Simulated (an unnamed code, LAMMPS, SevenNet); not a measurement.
**Rutile GeO2, lattice parameter a**

Reference value: 4.397 Å (measured, temperature not stated, not corrected to a static lattice; as tabulated in Saito and Ono (2011), arXiv:1008.4998).

What do ionic model woodley1999, SevenNet-0, LDA, PBE, rVV10, r²SCAN-D4, HSE06 give, and how far is each from the reference?


```csv
level (code),value (Å),difference (%)
"ionic model woodley1999 (rigid ions, LAMMPS)",4.306,-2.07
SevenNet-0,4.484,+1.98
LDA (unnamed code),4.379,-0.41
PBE (unnamed code),4.487,+2.05
rVV10 (unnamed code),4.496,+2.25
r²SCAN-D4 (unnamed code),4.398,+0.02
HSE06 (unnamed code),4.408,+0.25
```

The reference's temperature isn't stated, so close values are not ranked against it. Off by more than 1.25 %, or 1.75 % on the side where a correction would as a rule narrow the miss (bounds picked here): rVV10 (+2.25 %), ionic model woodley1999 (-2.07 %), PBE (+2.05 %), SevenNet-0 (+1.98 %).

The reference isn't brought to a static lattice, while the calculations are for one, so the differences are not the levels' errors alone.  Cutoffs and k meshes differ between the levels. The unnamed code's density-functional and Hartree–Fock values are scalar-relativistic unless marked +SOC, with PAW data made under PBE.

Empirical potentials (ionic model woodley1999) are fitted to chosen data: where that held the value shown, agreement is built in, and what lay outside the fit can be far off. Machine-learned potentials (SevenNet-0) are trained on DFT data: a solid inside that data is no test of them.

Differences are worked out from the printed values.

The unnamed code is a quantum-chemistry and plane-wave program.
